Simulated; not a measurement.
TiCo (CsCl type, Pm-3m), r²SCAN (plane waves, PAW), all energies at zero smearing, with the estimated change up to a 700 eV cutoff added, with one set of potentials and settings (totals compare only within such a set). Cell of 2 atoms (1 Ti, 1 Co): -7636.766 eV.

```csv
element,reference phase,E (eV/atom)
Ti,"P6/mmm, 3 atoms in the cell",-2504.3896
Co,"Fm-3m, 1 atoms in the cell, spin-polarised",-5131.5584
```

Formation energy per atom, worked out: (-7636.766 − 1×(-2504.3896) − 1×(-5131.5584))/2 = -0.409 eV/atom (-39 kJ per mol of atoms), at 0 K, without zero-point energy or fitted corrections.

Measured, for comparison: ΔH_f (eV/atom) -0.43 [room temperature; 298 K; as given in Amanda Wang, Ryan Kingsbury, Matthew McDermott et al., Scientific Reports (2021), doi:10.1038/s41598-021-94550-5] against -0.41. The calculation is for a static lattice.

The r²SCAN relaxation kept the symmetry of its start, as lowered by the spin order. The final state is ferrimagnetic, chosen from 4 collinear starts compared on coarse meshes (ties went to the first, and starts can fall back to one state), not a proven ground state. Other orbital occupations within this spin state were not tried. The references are the lowest solids computed at this level, not always the standard phases.

Potentials: the later of the program's two PAW sets.
